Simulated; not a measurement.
FeSi in space group P2_13 (No. 198; Fe on 4a, Si on 4a), r²SCAN (plane waves, PAW), all energies at zero smearing, with the estimated change up to a 700 eV cutoff added, with one set of potentials and settings (totals compare only within such a set). Cell of 8 atoms (4 Fe, 4 Si): -20502.050 eV.

```
element                             reference phase  E (eV/atom)
-------  ------------------------------------------  -----------
Fe       Im-3m, 1 atoms in the cell, spin-polarised   -4485.8961
Si                       Fd-3m, 2 atoms in the cell    -639.0667
```

Formation energy per atom, worked out: (-20502.050 − 4×(-4485.8961) − 4×(-639.0667))/8 = -0.275 eV/atom (-27 kJ per mol of atoms), at 0 K, without zero-point energy or fitted corrections.

Measured, for comparison: ΔH_f (eV/atom) -0.40 [room temperature; 298 K; as given in Amanda Wang, Ryan Kingsbury, Matthew McDermott et al., Scientific Reports (2021), doi:10.1038/s41598-021-94550-5] against -0.27. The calculation is for a static lattice.

The r²SCAN relaxation kept the symmetry of its start. Spin order of the final state: ferromagnetic, chosen from 2 collinear starts compared on coarse meshes (ties went to the first, and starts can fall back to one state), not a proven ground state. Other orbital occupations within this spin state were not tried. The references are the lowest solids computed at this level, not always the standard phases.

Potentials: the later of the program's two PAW sets.
